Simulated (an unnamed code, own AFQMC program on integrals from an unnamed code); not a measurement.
**AlP (triplet): AFQMC on the coupled-cluster ladder at distance Al1–P2 = 4.813 Å, 6-31G**

Aim: compute AlP (triplet) with auxiliary-field quantum Monte Carlo on the same integrals as coupled cluster, and set the energies side by side.

Method: 6-31G, frozen cores; program: unnamed code, Gaussian basis, and an in-house AFQMC program on its integrals; all values are calculated.

Plan: Full CI; PBE (unrestricted); r2SCAN (unrestricted); PBE0 (unrestricted); B3LYP (unrestricted); wB97M-V (unrestricted); B2PLYP (unrestricted); CCSD(T) on UHF; Full CI; Full CI (quintet); CCSDT(Q) on UHF; CCSDTQ on UHF; Phaseless AFQMC, CISD trial on UHF; Phaseless AFQMC, first-order trial on UHF.

2 further runs of the same task are left out: 2 that didn't finish.

### 1 The system

The geometry derives from a PBE0/def2-TZVP stationary point (not a proven minimum). One bond is set to the value named and the two fragments are kept rigid.

2 atoms, charge 0, spin multiplicity 3.

Atoms are counted from 1 here; the program's logs count them from 0.

No contacts short enough for the rule that draws bonds.

### 2 Full CI

in.yaml

```yaml
crystal:
  periodic: [false, false, false]
  atoms:
    - {symbol: Al, position_ang: [0.000000, 0.000000, 0.000000]}
    - {symbol: P, position_ang: [0.000000, 0.000000, 4.813000]}
basis:
  gaussian: {orbitals: 6-31G}
magnetization: {spin_polarized: false, initial_magnetization: 2}
correlation: {method: fci, electrons: outside_noble_gas}
```

The run is started by

```bash
> dft run in.yaml --threads 1 --pin off --events-out ev --progress --plain --max-ram 1382MiB
```

Standard output, cut to the lines that bear on the results:

```text
Functional definition: HF
  name "HF"
  cite "Fock, Z. Phys. 61, 126 (1930) doi:10.1007/BF01340294"
  parent pbe
[...]
480 factors; integrals over basis functions are off by at most 3.4e-8 eV
[...]
mean field -15849.62124303 eV, -582.4628374223 hartree, gradient 1.9e-6 eV, S^2 2.000000; 17 other end points of the search recorded, 0 dependent functions left out
determinant -15849.62124303 eV, -582.4628374223 hartree, with singles and doubles -15852.55002375 eV, -582.5704681285 hartree
determinant -15849.31126201 eV, -582.4514458299 hartree, with singles and doubles -15850.99615725 eV, -582.5133645879 hartree
determinant -15849.29728560 eV, -582.4509322064 hartree, with singles and doubles -15851.04643310 eV, -582.5152121912 hartree
determinant -15849.27944862 eV, -582.4502767094 hartree, with singles and doubles -15851.03004988 eV, -582.5146101191 hartree
determinant -15849.18221802 eV, -582.4467035508 hartree, with singles and doubles -15850.94774175 eV, -582.5115853510 hartree
determinant -15849.62124303 eV, -582.4628374223 hartree, with singles and doubles -15853.04927055 eV, -582.5888151099 hartree
unrestricted determinant -15851.81856615 eV, -582.5435875575 hartree, S^2 2.9768
10 core orbitals not correlated: weight in the atoms' cores, before any rotation towards them, 1.000 or more for the frozen orbitals, at most 0.000 for the correlated occupied ones
reference -15849.62124303 eV, -582.4628374223 hartree; 5, 3 occupied and 11, 13 virtual orbitals, 480 factors
state -15853.10251641 eV, -582.5907718591 hartree
Total energy: -15853.10251641 eV, -582.5907718591 hartree
```

Wall time 11 s (1 thread of Arm Neoverse V1, shared host).

From the report: 827,648 determinants, symmetry A2.

### 3 PBE (unrestricted)

in.yaml

```yaml
crystal:
  periodic: [false, false, false]
  atoms:
    - {symbol: Al, position_ang: [0.000000, 0.000000, 0.000000]}
    - {symbol: P, position_ang: [0.000000, 0.000000, 4.813000]}
basis:
  gaussian: {orbitals: 6-31G}
magnetization: {spin_polarized: true, initial_magnetization: 2}
hamiltonian: {xc: {name: PBE}}
output: {orbitals: {seedname: orbitals}}
```

Launched as before.

Standard output, cut to the lines that bear on the results:

```text
Functional definition: PBE
  name "PBE"
  cite "Perdew, Burke & Ernzerhof, Phys. Rev. Lett. 77, 3865 (1996) doi:10.1103/PhysRevLett.77.3865"
  parent pbe
[...]
278 factors; integrals over basis functions are off by at most 2.3e-4 eV
[...]
mean field -15872.17205132 eV, -583.2915643413 hartree, gradient 2.8e-6 eV, S^2 2.725943; 10 other end points of the search recorded, 0 dependent functions left out
reference -15872.17208765 eV, -583.2915656766 hartree; 15, 13 occupied and 11, 13 virtual orbitals, 278 factors
Total energy: -15872.17208765 eV, -583.2915656766 hartree
```

It took 3.9 s on 1 thread of Arm Neoverse V1, shared host.

From the report: ⟨S²⟩ of the determinant 2.726 (pure triplet: 2.00). The determinant is far from a pure spin state, so its energy mixes those of several spin states (harmless only where they are near-degenerate, as at dissociation).

### 4 r2SCAN (unrestricted)

in.yaml: that of step 3 with these lines changed.

```diff
@@ -8,3 +8,2 @@
 magnetization: {spin_polarized: true, initial_magnetization: 2}
-hamiltonian: {xc: {name: PBE}}
-output: {orbitals: {seedname: orbitals}}
+hamiltonian: {xc: {name: r2SCAN}}
```

The command is unchanged.

Standard output, cut to the lines that bear on the results:

```text
Functional definition: r2SCAN
  name "r2SCAN"
  cite "Furness, Kaplan, Ning, Perdew & Sun, J. Phys. Chem. Lett. 11, 8208 (2020) doi:10.1021/acs.jpclett.0c02405"
  cite "Furness, Kaplan, Ning, Perdew & Sun, J. Phys. Chem. Lett. 11, 9248 (2020) doi:10.1021/acs.jpclett.0c03077"
  parent r2scan
[...]
278 factors; integrals over basis functions are off by at most 2.3e-4 eV
[...]
mean field -15878.67340317 eV, -583.5304846149 hartree, gradient 8.0e-7 eV, S^2 2.811749; 10 other end points of the search recorded, 0 dependent functions left out
reference -15878.67341745 eV, -583.5304851398 hartree; 15, 13 occupied and 11, 13 virtual orbitals, 278 factors
Total energy: -15878.67341745 eV, -583.5304851398 hartree
```

Wall time 10 s (1 thread of Arm Neoverse V1, shared host).

From the report: ⟨S²⟩ of the determinant 2.812 (pure triplet: 2.00). The determinant is far from a pure spin state, so its energy mixes those of several spin states (harmless only where they are near-degenerate, as at dissociation).

### 5 PBE0 (unrestricted)

in.yaml: that of step 4 with these lines changed.

```diff
@@ -8,2 +8,3 @@
 magnetization: {spin_polarized: true, initial_magnetization: 2}
-hamiltonian: {xc: {name: r2SCAN}}
+hamiltonian: {xc: {name: PBE0}}
+output: {orbitals: {seedname: orbitals}}
```

Launched as before.

Standard output, cut to the lines that bear on the results:

```text
Functional definition: PBE0
  name "PBE0"
  cite "Adamo & Barone, J. Chem. Phys. 110, 6158 (1999) doi:10.1063/1.478522"
  cite "Perdew, Burke & Ernzerhof, Phys. Rev. Lett. 77, 3865 (1996) doi:10.1103/PhysRevLett.77.3865"
  parent pbe
[...]
278 factors; integrals over basis functions are off by at most 2.3e-4 eV
[...]
mean field -15873.62820045 eV, -583.3450768348 hartree, gradient 5.9e-6 eV, S^2 2.856697; 6 other end points of the search recorded, 0 dependent functions left out
reference -15873.62822752 eV, -583.3450778296 hartree; 15, 13 occupied and 11, 13 virtual orbitals, 278 factors
Total energy: -15873.62822752 eV, -583.3450778296 hartree
```

Wall time 1.9 s (1 thread of Arm Neoverse V1, shared host).

From the report: ⟨S²⟩ of the determinant 2.857 (pure triplet: 2.00). The determinant is far from a pure spin state, so its energy mixes those of several spin states (harmless only where they are near-degenerate, as at dissociation).

### 6 B3LYP (unrestricted)

in.yaml: that of step 5 with these lines changed.

```diff
@@ -8,3 +8,2 @@
 magnetization: {spin_polarized: true, initial_magnetization: 2}
-hamiltonian: {xc: {name: PBE0}}
-output: {orbitals: {seedname: orbitals}}
+hamiltonian: {xc: {name: B3LYP}}
```

The command is unchanged.

Standard output, cut to the lines that bear on the results:

```text
Functional definition: B3LYP
  name "B3LYP"
  cite "Stephens, Devlin, Chabalowski & Frisch, J. Phys. Chem. 98, 11623 (1994) doi:10.1021/j100096a001"
  cite "Becke, Phys. Rev. A 38, 3098 (1988) doi:10.1103/PhysRevA.38.3098"
  cite "Lee, Yang & Parr, Phys. Rev. B 37, 785 (1988) doi:10.1103/PhysRevB.37.785"
  cite "Vosko, Wilk & Nusair, Can. J. Phys. 58, 1200 (1980) doi:10.1139/p80-159"
[...]
278 factors; integrals over basis functions are off by at most 2.3e-4 eV
[...]
mean field -15881.32557161 eV, -583.6279500076 hartree, gradient 7.5e-7 eV, S^2 2.788672; 7 other end points of the search recorded, 0 dependent functions left out
reference -15881.32579281 eV, -583.6279581366 hartree; 15, 13 occupied and 11, 13 virtual orbitals, 278 factors
Total energy: -15881.32579281 eV, -583.6279581366 hartree
```

Run time: 2.5 s. Hardware: 1 thread of Arm Neoverse V1, shared host.

From the report: ⟨S²⟩ of the determinant 2.789 (pure triplet: 2.00). The determinant is far from a pure spin state, so its energy mixes those of several spin states (harmless only where they are near-degenerate, as at dissociation).

### 7 wB97M-V (unrestricted)

in.yaml: that of step 6 with these lines changed.

```diff
@@ -8,2 +8,3 @@
 magnetization: {spin_polarized: true, initial_magnetization: 2}
-hamiltonian: {xc: {name: B3LYP}}
+hamiltonian: {xc: {name: wB97M-V}}
+output: {orbitals: {seedname: orbitals}}
```

Launched as before.

Standard output, cut to the lines that bear on the results:

```text
Functional definition: wB97M-V
  name "wB97M-V"
  cite "Mardirossian & Head-Gordon, J. Chem. Phys. 144, 214110 (2016) doi:10.1063/1.4952647"
  cite "Becke, J. Chem. Phys. 107, 8554 (1997) doi:10.1063/1.475007"
  cite "Vydrov & Van Voorhis, J. Chem. Phys. 133, 244103 (2010) doi:10.1063/1.3521275"
  # Of w^i u^j: cxij and so on, Table III.
[...]
  gx(w, u) = 1 - cx + cx01*u + cx10*w
  gss(w, u) = css00 + css04*u^4 + css10*w + css20*w^2 + css43*w^4*u^3
  gos(w, u) = cos00 + cos10*w + (cos20 + cos21*u)*w^2 + (cos60 + cos61*u)*w^6
[...]
      + integral(e_c_pw_mod_opposite_spin*gos(b97_w_opposite, b97_u_opposite)) + vv10(b, c)
278 factors; integrals over basis functions are off by at most 2.3e-4 eV
123 factors; integrals over basis functions are off by at most 4.9e-6 eV
[...]
mean field -15879.24891099 eV, -583.5516341373 hartree, gradient 9.5e-6 eV, S^2 2.906558; 2 other end points of the search recorded, 0 dependent functions left out
reference -15879.24894737 eV, -583.5516354745 hartree; 15, 13 occupied and 11, 13 virtual orbitals, 278 factors
Total energy: -15879.24894737 eV, -583.5516354745 hartree
```

Wall time 7.5 s (1 thread of Arm Neoverse V1, shared host).

From the report: ⟨S²⟩ of the determinant 2.907 (pure triplet: 2.00). The determinant is far from a pure spin state, so its energy mixes those of several spin states (harmless only where they are near-degenerate, as at dissociation).

### 8 B2PLYP (unrestricted)

in.yaml: that of step 7 with these lines changed.

```diff
@@ -8,3 +8,3 @@
 magnetization: {spin_polarized: true, initial_magnetization: 2}
-hamiltonian: {xc: {name: wB97M-V}}
-output: {orbitals: {seedname: orbitals}}
+hamiltonian: {xc: {name: B2PLYP}}
+correlation: {electrons: outside_noble_gas}
```

Same command.

Standard output, cut to the lines that bear on the results:

```text
Functional definition: B2PLYP
  name "B2PLYP"
  cite "Grimme, J. Chem. Phys. 124, 034108 (2006) doi:10.1063/1.2148954"
  cite "Becke, Phys. Rev. A 38, 3098 (1988) doi:10.1103/PhysRevA.38.3098"
  cite "Lee, Yang & Parr, Phys. Rev. B 37, 785 (1988) doi:10.1103/PhysRevB.37.785"
[...]
278 factors; integrals over basis functions are off by at most 2.3e-4 eV
[...]
mean field -15872.70689425 eV, -583.3112194566 hartree, gradient 7.3e-7 eV, S^2 2.928176; 5 other end points of the search recorded, 0 dependent functions left out
10 core orbitals not correlated: weight in the atoms' cores, before any rotation towards them, 1.000 or more for the frozen orbitals, at most 0.000 for the correlated occupied ones
reference -15872.70703253 eV, -583.3112245381 hartree; 5, 3 occupied and 11, 13 virtual orbitals, 278 factors
second order -1.05656110 eV of doubles, -0.00000000 eV of singles
Total energy: -15872.99230402 eV, -583.3217080723 hartree
```

It took 2.1 s on 1 thread of Arm Neoverse V1, shared host.

From the report: ⟨S²⟩ of the determinant 2.928 (pure triplet: 2.00). The determinant is far from a pure spin state, so its energy mixes those of several spin states (harmless only where they are near-degenerate, as at dissociation).

### 9 CCSD(T) on UHF

in.yaml: that of step 8 with these lines changed.

```diff
@@ -8,3 +8,2 @@
 magnetization: {spin_polarized: true, initial_magnetization: 2}
-hamiltonian: {xc: {name: B2PLYP}}
-correlation: {electrons: outside_noble_gas}
+correlation: {method: ccsd_t, electrons: outside_noble_gas, hamiltonian_folder: ham}
```

The command is unchanged.

Standard output, cut to the lines that bear on the results:

```text
Functional definition: HF
  name "HF"
  cite "Fock, Z. Phys. 61, 126 (1930) doi:10.1007/BF01340294"
  parent pbe
[...]
278 factors; integrals over basis functions are off by at most 2.3e-4 eV
[...]
mean field -15851.81855414 eV, -582.5435871160 hartree, gradient 1.9e-6 eV, S^2 2.976844; 26 other end points of the search recorded, 0 dependent functions left out
determinant -15851.81855414 eV, -582.5435871160 hartree, with singles and doubles -15853.06971450 eV, -582.5895664112 hartree
determinant -15851.80868495 eV, -582.5432244300 hartree, with singles and doubles -15853.04312298 eV, -582.5885891908 hartree
determinant -15850.56424073 eV, -582.4974919484 hartree, with singles and doubles -15852.59408697 eV, -582.5720874218 hartree
determinant -15850.53158184 eV, -582.4962917563 hartree, with singles and doubles -15851.56315578 eV, -582.5342013994 hartree
[...]
determinant -15851.81855414 eV, -582.5435871160 hartree, with singles and doubles -15853.07502492 eV, -582.5897615655 hartree
determinant -15851.80868495 eV, -582.5432244300 hartree, with singles and doubles -15853.04360374 eV, -582.5886068587 hartree
determinant -15850.56424073 eV, -582.4974919484 hartree, with singles and doubles -15852.89530783 eV, -582.5831570842 hartree
determinant -15849.58204676 eV, -582.4613969860 hartree, with singles and doubles -15852.22640246 eV, -582.5585752656 hartree
10 core orbitals not correlated: weight in the atoms' cores, before any rotation towards them, 1.000 or more for the frozen orbitals, at most 0.000 for the correlated occupied ones
reference -15851.81855414 eV, -582.5435871160 hartree; 5, 3 occupied and 11, 13 virtual orbitals, 278 factors
second order -0.78665023 eV of doubles, -0.00000000 eV of singles
cycle   1  -1.25647128 eV  change   -5.1e-7 eV  update   5.0e-6
perturbative correction -0.00941373 eV, -0.0003459484 hartree
Total energy: -15853.08443916 eV, -582.5901075324 hartree
```

Wall time 2.4 s (1 thread of Arm Neoverse V1, shared host).

From the report: ⟨S²⟩ of the determinant 2.977 (pure triplet: 2.00); correlation -1.2659 eV; T1 0.017; largest double amplitude 0.11. The determinant is far from a pure spin state, so its energy mixes those of several spin states (harmless only where they are near-degenerate, as at dissociation).

This run also writes the integrals to the folder ham.

### 10 Full CI

in.yaml

```yaml
hamiltonian:
  integrals:
    folder: ../ham
correlation: {method: fci}
```

Same command.

Standard output:

```text
Functional definition: HF
  name "HF"
  cite "Fock, Z. Phys. 61, 126 (1930) doi:10.1007/BF01340294"
  parent pbe
  exchange = exact_x
  correlation = 0
reference -15851.81855414 eV, -582.5435871160 hartree; 5, 3 occupied and 11, 13 virtual orbitals, 278 factors
state -15853.10266406 eV, -582.5907772852 hartree
Total energy: -15853.10266406 eV, -582.5907772852 hartree
```

Run time: 31 s. Hardware: 1 thread of Arm Neoverse V1, shared host.

From the report: 612,960 determinants.

### 11 Full CI (quintet)

in.yaml

```yaml
crystal:
  periodic: [false, false, false]
  atoms:
    - {symbol: Al, position_ang: [0.000000, 0.000000, 0.000000]}
    - {symbol: P, position_ang: [0.000000, 0.000000, 4.813000]}
basis:
  gaussian: {orbitals: 6-31G}
magnetization: {spin_polarized: false, initial_magnetization: 4}
correlation: {method: fci, electrons: outside_noble_gas}
```

The command is unchanged.

Standard output, cut to the lines that bear on the results:

```text
Functional definition: HF
  name "HF"
  cite "Fock, Z. Phys. 61, 126 (1930) doi:10.1007/BF01340294"
  parent pbe
[...]
480 factors; integrals over basis functions are off by at most 3.4e-8 eV
[...]
mean field -15851.80594635 eV, -582.5431237886 hartree, gradient 9.0e-6 eV, S^2 6.000000; 8 other end points of the search recorded, 0 dependent functions left out
[...]
determinant -15851.80594635 eV, -582.5431237886 hartree, with singles and doubles -15853.04255173 eV, -582.5885681980 hartree
determinant -15851.76472857 eV, -582.5416090628 hartree, with singles and doubles -15852.99947547 eV, -582.5869851745 hartree
determinant -15851.80594635 eV, -582.5431237886 hartree, with singles and doubles -15853.04275140 eV, -582.5885755356 hartree
determinant -15851.76472857 eV, -582.5416090628 hartree, with singles and doubles -15852.99966667 eV, -582.5869922012 hartree
10 core orbitals not correlated: weight in the atoms' cores, before any rotation towards them, 1.000 or more for the frozen orbitals, at most 0.000 for the correlated occupied ones
reference -15851.80594635 eV, -582.5431237886 hartree; 6, 2 occupied and 10, 14 virtual orbitals, 480 factors
state -15853.05136717 eV, -582.5888921593 hartree
Total energy: -15853.05136717 eV, -582.5888921593 hartree
```

Run time: 4.8 s. Hardware: 1 thread of Arm Neoverse V1, shared host.

From the report: 240,128 determinants, symmetry B2.

### 12 CCSDT(Q) on UHF

in.yaml

```yaml
crystal:
  periodic: [false, false, false]
  atoms:
    - {symbol: Al, position_ang: [0.000000, 0.000000, 0.000000]}
    - {symbol: P, position_ang: [0.000000, 0.000000, 4.813000]}
basis:
  gaussian: {orbitals: 6-31G}
magnetization: {spin_polarized: true, initial_magnetization: 2}
correlation: {method: ccsdt_q, electrons: outside_noble_gas}
```

Launched as before.

Standard output, cut to the lines that bear on the results:

```text
Functional definition: HF
  name "HF"
  cite "Fock, Z. Phys. 61, 126 (1930) doi:10.1007/BF01340294"
  parent pbe
[...]
480 factors; integrals over basis functions are off by at most 3.4e-8 eV
[...]
mean field -15851.81856615 eV, -582.5435875575 hartree, gradient 2.0e-6 eV, S^2 2.976844; 26 other end points of the search recorded, 0 dependent functions left out
determinant -15851.81856615 eV, -582.5435875575 hartree, with singles and doubles -15853.06971276 eV, -582.5895663475 hartree
determinant -15851.80869605 eV, -582.5432248380 hartree, with singles and doubles -15853.04312367 eV, -582.5885892162 hartree
determinant -15850.56427474 eV, -582.4974931983 hartree, with singles and doubles -15852.59411797 eV, -582.5720885613 hartree
determinant -15850.53160759 eV, -582.4962927029 hartree, with singles and doubles -15851.56013821 eV, -582.5340905059 hartree
[...]
determinant -15851.80869605 eV, -582.5432248380 hartree, with singles and doubles -15853.04360379 eV, -582.5886068604 hartree
determinant -15850.56427474 eV, -582.4974931983 hartree, with singles and doubles -15852.89528113 eV, -582.5831561031 hartree
determinant -15849.58203314 eV, -582.4613964854 hartree, with singles and doubles -15852.22637063 eV, -582.5585740959 hartree
10 core orbitals not correlated: weight in the atoms' cores, before any rotation towards them, 1.000 or more for the frozen orbitals, at most 0.000 for the correlated occupied ones
reference -15851.81856615 eV, -582.5435875575 hartree; 5, 3 occupied and 11, 13 virtual orbitals, 480 factors
second order -0.78666740 eV of doubles, -0.00000000 eV of singles
cycle   1  -1.06517741 eV  change   -2.8e-1 eV  update   6.3e-2
[...]
cycle  43  -1.28276252 eV  change   -7.9e-8 eV  update   8.3e-7
perturbative correction -0.00094512 eV, -0.0000347327 hartree
Total energy: -15853.10227379 eV, -582.5907629433 hartree
```

Wall time 5.5 s (1 thread of Arm Neoverse V1, shared host).

From the report: ⟨S²⟩ of the determinant 2.977 (pure triplet: 2.00); correlation -1.2837 eV; T1 0.031; largest double amplitude 0.29. The determinant is far from a pure spin state, so its energy mixes those of several spin states (harmless only where they are near-degenerate, as at dissociation).

### 13 CCSDTQ on UHF

in.yaml: that of step 12 with these lines changed.

```diff
@@ -8,2 +8,2 @@
 magnetization: {spin_polarized: true, initial_magnetization: 2}
-correlation: {method: ccsdt_q, electrons: outside_noble_gas}
+correlation: {method: ccsdtq, electrons: outside_noble_gas}
```

The command is unchanged.

Standard output, cut to the lines that bear on the results:

```text
Functional definition: HF
  name "HF"
  cite "Fock, Z. Phys. 61, 126 (1930) doi:10.1007/BF01340294"
  parent pbe
[...]
480 factors; integrals over basis functions are off by at most 3.4e-8 eV
[...]
mean field -15851.81856615 eV, -582.5435875575 hartree, gradient 2.0e-6 eV, S^2 2.976844; 26 other end points of the search recorded, 0 dependent functions left out
determinant -15851.81856615 eV, -582.5435875575 hartree, with singles and doubles -15853.06971276 eV, -582.5895663475 hartree
determinant -15851.80869605 eV, -582.5432248380 hartree, with singles and doubles -15853.04312367 eV, -582.5885892162 hartree
determinant -15850.56427474 eV, -582.4974931983 hartree, with singles and doubles -15852.59411797 eV, -582.5720885613 hartree
determinant -15850.53160759 eV, -582.4962927029 hartree, with singles and doubles -15851.56013821 eV, -582.5340905059 hartree
[...]
determinant -15851.81856615 eV, -582.5435875575 hartree, with singles and doubles -15853.07501725 eV, -582.5897612839 hartree
determinant -15851.80869605 eV, -582.5432248380 hartree, with singles and doubles -15853.04360379 eV, -582.5886068604 hartree
determinant -15850.56427474 eV, -582.4974931983 hartree, with singles and doubles -15852.89528113 eV, -582.5831561031 hartree
determinant -15849.58203314 eV, -582.4613964854 hartree, with singles and doubles -15852.22637063 eV, -582.5585740959 hartree
10 core orbitals not correlated: weight in the atoms' cores, before any rotation towards them, 1.000 or more for the frozen orbitals, at most 0.000 for the correlated occupied ones
reference -15851.81856615 eV, -582.5435875575 hartree; 5, 3 occupied and 11, 13 virtual orbitals, 480 factors
second order -0.78666740 eV of doubles, -0.00000000 eV of singles
cycle   1  -1.06517741 eV  change   -2.8e-1 eV  update   6.3e-2
[...]
cycle  43  -1.28408408 eV  change    7.0e-9 eV  update   9.2e-7
Total energy: -15853.10265023 eV, -582.5907767772 hartree
```

Wall time 48 s (1 thread of Arm Neoverse V1, shared host).

From the report: ⟨S²⟩ of the determinant 2.977 (pure triplet: 2.00); correlation -1.2841 eV; T1 0.032; largest double amplitude 0.31. The determinant is far from a pure spin state, so its energy mixes those of several spin states (harmless only where they are near-degenerate, as at dissociation).

(Part 1 of 2 ends here.)
